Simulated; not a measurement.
# NHS (singlet): one geometry, many settings at distance N1–S2 = 2.919 Å, part 2 of 2

Gaussian basis; the settings change from run to run.

## (3) NEVPT2(4,6)/6-31G

Input file in.yaml:

```yaml
crystal:
  periodic: [false, false, false]
  atoms:
    - {symbol: N, position_ang: [0.000000, -0.408441, 0.820541]}
    - {symbol: S, position_ang: [0.000000, -0.111566, -2.083323]}
    - {symbol: H, position_ang: [0.000000, 0.520008, 1.262781]}
basis:
  gaussian: {orbitals: 6-31G}
correlation: {method: sc_nevpt2, electrons: valence, active_space: {window: {electrons: 4, orbitals: 6}, states: [{multiplicity: 1, weights: [1, 1, 0.5, 1]}, {multiplicity: 3, weights: [1]}]}}
```

Launch:

```sh
dft run in.yaml --threads 1 --pin off --events-out ev --progress --plain --max-ram 2393MiB
```

Standard output:

```text
Functional definition: HF
  name "HF"
  cite "Fock, Z. Phys. 61, 126 (1930) doi:10.1007/BF01340294"
  parent pbe
  exchange = exact_x
  correlation = 0
497 factors; integrals over basis functions are off by at most 5.3e-8 eV
mean field evaluation 1: about -12299.4388 eV, gradient 3.0e1 eV
mean field evaluation 2: about -12299.4385 eV, gradient 3.0e1 eV
mean field evaluation 4: about -12302.8156 eV, gradient 5.7e0 eV
mean field evaluation 8: about -12302.2125 eV, gradient 3.2e0 eV
mean field evaluation 16: about -12306.1874 eV, gradient 2.6e-6 eV
mean field evaluation 32: about -12305.7069 eV, gradient 5.7e0 eV
mean field evaluation 64: about -12306.1863 eV, gradient 1.8e-1 eV
mean field evaluation 96: about -12306.1870 eV, gradient 1.1e-1 eV
mean field evaluation 128: about -12302.2575 eV, gradient 1.4e1 eV
mean field evaluation 160: about -12302.1743 eV, gradient 4.4e-1 eV
mean field -12306.18744143 eV, -452.2440470392 hartree, gradient 2.0e-6 eV, S^2 0.000000; 18 other end points of the search recorded, 0 dependent functions left out; unrestricted orbitals would lower it
reference -12306.18744143 eV, -452.2440470392 hartree; 12, 12 occupied and 12, 12 virtual orbitals, 497 factors
state -12310.90395099 eV, -452.4173755684 hartree
state -12307.63713174 eV, -452.2973221753 hartree
state -12307.63358717 eV, -452.2971919149 hartree
state -12307.48354434 eV, -452.2916779424 hartree
state -12310.90395099 eV, -452.4173755684 hartree; corrected -12312.99022126 eV, -452.4940445869 hartree
state -12307.63713174 eV, -452.2973221753 hartree; corrected -12309.66320719 eV, -452.3717790747 hartree
state -12307.63358717 eV, -452.2971919149 hartree; corrected -12309.65904484 eV, -452.3716261112 hartree
state -12307.48354434 eV, -452.2916779424 hartree; corrected -12309.47193223 eV, -452.3647498498 hartree
state -12310.83183710 eV, -452.4147254321 hartree
state -12310.83183710 eV, -452.4147254321 hartree; corrected -12312.91089796 eV, -452.4911295094 hartree
state -12306.88176145 eV, -452.2695628293 hartree
state -12306.87849981 eV, -452.2694429663 hartree
state -12306.70800101 eV, -452.2631772507 hartree
state -12306.67629611 eV, -452.2620121173 hartree
state -12306.88176145 eV, -452.2695628293 hartree; corrected -12309.10984602 eV, -452.3514434271 hartree
state -12306.87849981 eV, -452.2694429663 hartree; corrected -12309.10762072 eV, -452.3513616485 hartree
state -12306.70800101 eV, -452.2631772507 hartree; corrected -12308.91947263 eV, -452.3444473340 hartree
state -12306.67629611 eV, -452.2620121173 hartree; corrected -12308.89623077 eV, -452.3435932114 hartree
state -12308.31042748 eV, -452.3220653373 hartree
state -12308.31042748 eV, -452.3220653373 hartree; corrected -12310.53670525 eV, -452.4038795363 hartree
state -12310.90395099 eV, -452.4173755684 hartree; corrected -12312.99022126 eV, -452.4940445869 hartree
state -12307.63713174 eV, -452.2973221753 hartree; corrected -12309.66320719 eV, -452.3717790747 hartree
state -12307.63358717 eV, -452.2971919149 hartree; corrected -12309.65904484 eV, -452.3716261112 hartree
state -12307.48354434 eV, -452.2916779424 hartree; corrected -12309.47193223 eV, -452.3647498498 hartree
state -12310.83183710 eV, -452.4147254321 hartree; corrected -12312.91089796 eV, -452.4911295094 hartree
the orbitals are reached from a further start. From the first start the search ends at -12307.13353788 eV, -452.2788154424 hartree
Total energy: -12311.08128468 eV, -452.4238924614 hartree
```

It took 4.7 s on 1 thread of Arm Neoverse V2, shared host.

From the report: 117 determinants; active occupations (of the averaged states) 1.15, 1.12, 0.97, 0.75, 0.00, 0.00.

## (4) NEVPT2(8,6)/def2-SVP

Input file in.yaml:

```yaml
crystal:
  periodic: [false, false, false]
  atoms:
    - {symbol: N, position_ang: [0.000000, -0.408441, 0.820541]}
    - {symbol: S, position_ang: [0.000000, -0.111566, -2.083323]}
    - {symbol: H, position_ang: [0.000000, 0.520008, 1.262781]}
basis:
  gaussian: {orbitals: def2-SVP, point_charges: [{charge: 0.50, position_ang: [3.808, 0.673, -0.563]}]}
correlation: {method: sc_nevpt2, electrons: all, active_space: {window: {electrons: 8, orbitals: 6}}}
output: {forces: true}
```

Launched as before.

Standard output:

```text
Functional definition: HF
  name "HF"
  cite "Fock, Z. Phys. 61, 126 (1930) doi:10.1007/BF01340294"
  parent pbe
  exchange = exact_x
  correlation = 0
358 factors; integrals over basis functions are off by at most 6.8e-4 eV
mean field evaluation 1: about -12297.7243 eV, gradient 1.3e1 eV
mean field evaluation 2: about -12297.7255 eV, gradient 1.3e1 eV
mean field evaluation 4: about -12298.1634 eV, gradient 7.1e0 eV
mean field evaluation 8: about -12298.3076 eV, gradient 1.8e-1 eV
mean field evaluation 16: about -12302.3789 eV, gradient 1.1e-1 eV
mean field evaluation 32: about -12302.3807 eV, gradient 3.3e-2 eV
mean field evaluation 64: about -12302.0658 eV, gradient 1.2e0 eV
mean field evaluation 96: about -12289.6736 eV, gradient 1.1e1 eV
mean field evaluation 128: about -12298.3080 eV, gradient 6.8e-2 eV
mean field -12302.38070095 eV, -452.1041519069 hartree, gradient 2.5e-6 eV, S^2 0.000000; 14 other end points of the search recorded, 0 dependent functions left out; unrestricted orbitals would lower it
reference -12302.38070095 eV, -452.1041519069 hartree; 12, 12 occupied and 25, 25 virtual orbitals, 358 factors
state -12307.05716652 eV, -452.2760088466 hartree
state -12307.05716652 eV, -452.2760088466 hartree; corrected -12312.77527247 eV, -452.4861453644 hartree
the calculation of the forces begins
WARN: the results are in doubt because close orbitals or states may skew the forces
Total energy: -12312.77527247 eV, -452.4861453644 hartree
Atom 0 at     0.000000    -0.408441     0.820541 Å, force     0.092215    -0.471119    -0.465877 eV/Å
Atom 1 at     0.000000    -0.111566    -2.083323 Å, force     0.052673     0.035788     0.440529 eV/Å
Atom 2 at     0.000000     0.520008     1.262781 Å, force    -0.113268     0.467821     0.067181 eV/Å
Dipole moment:    -0.042288     0.292553     0.162413 e Å
In doubt: close orbitals or states may skew the forces
```

It took 2.3 s on 1 thread of Arm Neoverse V2, shared host.

From the report: 225 determinants; active occupations 2.00, 2.00, 1.31, 1.03, 0.97, 0.69. Mind the lines of doubt at the end of the log.

## (5) CASSCF(2,2)/6-31G*

Input file in.yaml:

```yaml
crystal:
  periodic: [false, false, false]
  atoms:
    - {symbol: N, position_ang: [0.000000, -0.408441, 0.820541]}
    - {symbol: S, position_ang: [0.000000, -0.111566, -2.083323]}
    - {symbol: H, position_ang: [0.000000, 0.520008, 1.262781]}
basis:
  gaussian: {orbitals: "6-31G*"}
correlation: {active_space: {window: {electrons: 2, orbitals: 2}, states: [{multiplicity: 1, weights: [0.5, 1, 1]}]}}
```

The command is unchanged.

Standard output:

```text
Functional definition: HF
  name "HF"
  cite "Fock, Z. Phys. 61, 126 (1930) doi:10.1007/BF01340294"
  parent pbe
  exchange = exact_x
  correlation = 0
570 factors; integrals over basis functions are off by at most 1.2e-7 eV
mean field evaluation 1: about -12300.0916 eV, gradient 2.9e1 eV
mean field evaluation 2: about -12300.0924 eV, gradient 2.9e1 eV
mean field evaluation 4: about -12303.2602 eV, gradient 5.5e0 eV
mean field evaluation 8: about -12302.6493 eV, gradient 2.1e0 eV
mean field evaluation 16: about -12306.6108 eV, gradient 1.3e-6 eV
mean field evaluation 32: about -12306.2288 eV, gradient 1.1e-1 eV
mean field evaluation 64: about -12306.2414 eV, gradient 3.9e-1 eV
mean field evaluation 96: about -12306.0566 eV, gradient 6.0e0 eV
mean field evaluation 128: about -12301.4432 eV, gradient 1.4e1 eV
mean field evaluation 160: about -12302.6396 eV, gradient 6.0e-4 eV
mean field -12306.61082617 eV, -452.2596061412 hartree, gradient 4.9e-6 eV, S^2 0.000000; 18 other end points of the search recorded, 0 dependent functions left out
reference -12306.61082617 eV, -452.2596061412 hartree; 12, 12 occupied and 24, 24 virtual orbitals, 570 factors
state -12306.96687867 eV, -452.2726908293 hartree
state -12306.96659283 eV, -452.2726803248 hartree
state -12305.54119837 eV, -452.2202980448 hartree
Total energy: -12306.39649221 eV, -452.2517295137 hartree
```

Wall time 1.4 s (1 thread of Arm Neoverse V2, shared host).

From the report: 4 determinants; active occupations (of the averaged states) 1.01, 0.99.

## (6) The runs in one table

 † marks a result that the program doubts.

```tsv
level	correlated	functions	energy (eV)	time
BCCD on UHF/STO-3G	valence	15	-12174.8161	3.4 s
NEVPT2(4,6)/6-31G (mean of several states)	valence	24	-12311.0813	4.7 s
NEVPT2(8,6)/def2-SVP (beside a point charge) †	all	37	-12312.7753	2.3 s
CASSCF(2,2)/6-31G* (mean of several states)		36	-12306.3965	1.4 s
```

## (7) Summary of results

What follows sums up all 2 parts.

| quantity | value |
| --- | --- |
| runs | 4 |
| quickest | CASSCF(2,2)/6-31G* (mean of several states), 1.4 s |
| slowest | NEVPT2(4,6)/6-31G (mean of several states), 4.7 s |

**Reading.** Total energies in different bases, with other cores or another treatment of relativity can't be set against each other. NEVPT2(4,6)/6-31G (mean of several states) took 3 times as long as CASSCF(2,2)/6-31G* (mean of several states); the jobs differ in more than the method.
